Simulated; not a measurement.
**Property card for GaSe**

GaSe:
```yaml
crystal:
  lattice:
    - [3.81573, 0.00000, 0.00000]
    - [-1.90787, 3.30452, 0.00000]
    - [0.00000, 0.00000, 18.23412]
  atoms:
    - { symbol: Ga, position: [0.33333, 0.66667, 0.18230] }
    - { symbol: Ga, position: [0.66667, 0.33333, 0.81770] }
    - { symbol: Ga, position: [0.66667, 0.33333, 0.68230] }
    - { symbol: Ga, position: [0.33333, 0.66667, 0.31770] }
    - { symbol: Se, position: [0.33333, 0.66667, 0.61804] }
    - { symbol: Se, position: [0.66667, 0.33333, 0.38196] }
    - { symbol: Se, position: [0.66667, 0.33333, 0.11804] }
    - { symbol: Se, position: [0.33333, 0.66667, 0.88196] }
```

Space group P6_3/mmc (No. 194); conventional cell a = b = 3.8157 Å, c = 18.2341 Å, α = β = 90.00°, γ = 120.00°.

Method: PBE in a plane-wave PAW code. Geometry: relaxed at this level of theory. Other levels are named where they apply.

### Cell and energy

```
Property                                                       Value
-----------------------------------------------------  -------------
Volume per atom                                             28.74 Å³
Density                                                   4.30 g/cm³
Formation energy from the elements (no fitted shifts)  -0.59 eV/atom
```

### Electronic structure

```
Property                                                   Value
-----------------------  ---------------------------------------
Band gap                   1.34 eV (smallest direct gap 1.36 eV)
Valence-band maximum     on the K–Γ line, 86 % of the way from K
Conduction-band minimum                                     at Γ
```

Measured values beside these (the calculation is for a static lattice, so differences also hold thermal and zero-point effects unless the basis says static lattice):

```tsv
quantity	measured	PBE	basis and source
gap (eV)	2.02	1.34 (no spin–orbit coupling)	temperature not stated; as given in Sangtae Kim, Miso Lee, Changho Hong et al., Scientific Data (2020), doi:10.1038/s41597-020-00723-8
```

The cell was relaxed with PBE under the symmetry of its start. The volume lies over 15 % above that of the usual cell of this phase: another minimum, or an error of the functional. A crystal of weakly bound layers computed without a dispersion correction: the cell and the soft elastic constants depend strongly on that. The references are the lowest solids computed at this level, not always the standard phases. Scalar-relativistic: spin–orbit coupling is off unless named, which matters more the heavier the elements.

Potentials: the earlier of the program's two PAW sets.
